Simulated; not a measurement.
In the unnamed program at the LDA level (PAW), Re in the hcp (Mg type) structure (P6_3/mmc) relaxes to a = 2.738 Å, c = 4.415 Å. Re has 12 nearest neighbours from 2.72 Å (anticuboctahedral).

Electronic character: metallic (no gap).

An equation-of-state fit gives a bulk modulus of 404 GPa. The relaxed-ion elastic constants in GPa are C11 = 664, C12 = 299, C13 = 249, C33 = 724, C44 = 179. The elastic constants imply a Debye temperature near 407 K.

Measured, for comparison: V (Å³/atom) 14.62 [static lattice; 0 K; as given in K. Lejaeghere, V. Van Speybroeck, G. Van Oost et al., Critical reviews in solid state and materials sciences (2013), arXiv:1204.2733] against 14.33; B₀ (GPa) 369 [static lattice; 0 K; as given in Vázquez-Parga, Fernández-Martínez, Viñes, J. Chem. Theory Comput. (2023), doi:10.1021/acs.jctc.3c00612] against 404; C11 (GPa) 616 [temperature not stated; as given in Michael J. Mehl, Dimitrios A. Papaconstantopoulos, Physical review. B, Condensed matter (1996), arXiv:mtrl-th/9602003] against 664. The calculation is for a static lattice.

The cell was relaxed with LDA under the symmetry of its start. The run is not spin-polarised. As this level gives no gap, shear constants depend on the k-mesh and smearing (Fermi–Dirac, 0.1 eV here). Axis ratios of metals converge slowly with the k-mesh, so a and c are less sure than the volume. Spin–orbit coupling is left out wherever it is not named.

Potentials: the later of the program's two PAW sets.
